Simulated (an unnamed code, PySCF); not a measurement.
For zinc-blende AlP, PBE0-D3(BJ) (unnamed code, PAW) gives:

```
Item                      Result
------------------  ------------
lattice constant a       5.419 Å
bulk modulus B0         97.7 GPa
cohesive energy     4.45 eV/atom
```

Problem. What does MP2 (GTH pseudopotentials, Gaussian basis; PySCF) give for the same quantities?

Solution. 
- lattice constant a: 5.441 Å (increases by 0.4 %)
- bulk modulus: 97.0 GPa (unchanged within the numerical uncertainty)
- cohesive energy: 4.67 eV/atom (grows by 0.22 eV/atom)

For comparison: lattice constant a 5.451 Å (measured, static lattice: zero-point anharmonic expansion removed; as tabulated in Mejia-Rodriguez and Trickey (2018), arXiv:1807.09216); cohesive energy 4.32 eV/atom (measured, static lattice: zero-point vibration energy added, our sources range from 4.20 to 4.32; as tabulated in Mejia-Rodriguez and Trickey (2018), arXiv:1807.09216).

The MP2 values are extrapolated in k-mesh and basis, and are uncertain by at least 0.02 Å, 3 % (bulk modulus) and 0.04 eV/atom. The change in lattice constant is thus barely resolved, and that in bulk modulus isn't.

Changes are worked out from the printed values.

Unless a cell is named, each level is at its own relaxed cell (PBE0-D3(BJ) 19.89, MP2 20.14 Å³/atom).

The unnamed code's density-functional and Hartree–Fock values are scalar-relativistic unless marked +SOC, with PAW data made under PBE.
